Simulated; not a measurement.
Rock-salt CsF, treated with r²SCAN50 (plane waves, PAW).

Numerical settings: plane-wave cutoff 520 eV, 8×8×8 k mesh, Fermi–Dirac smearing 0.01 eV, scalar-relativistic PAW data made under PBE.

The cell is scaled about its equilibrium volume:

| V (Å³/atom) | P (GPa) | direct gap at Γ (eV) | smallest gap on the k mesh (eV) |
|---|---|---|---|
| 25.205 | 1.60 | 11.645 | 10.803 |
| 25.869 | 0.74 | 11.495 | 10.856 |
| 26.544 | -0.01 | 11.348 | 10.792 |
| 27.195 | -0.63 | 11.213 | 10.701 |
| 27.859 | -1.17 | 11.082 | 10.612 |

The fundamental gap (10.79 eV at the equilibrium volume, on the SCF mesh) lies elsewhere than Γ–Γ.

Measured, for comparison: band gap 9.9 eV (temperature not stated, not corrected to a static lattice, our sources range from 9.90 to 10.00; as tabulated in Aguado et al. (1998), arXiv:cond-mat/9809176).

Spin–orbit coupling is not included.
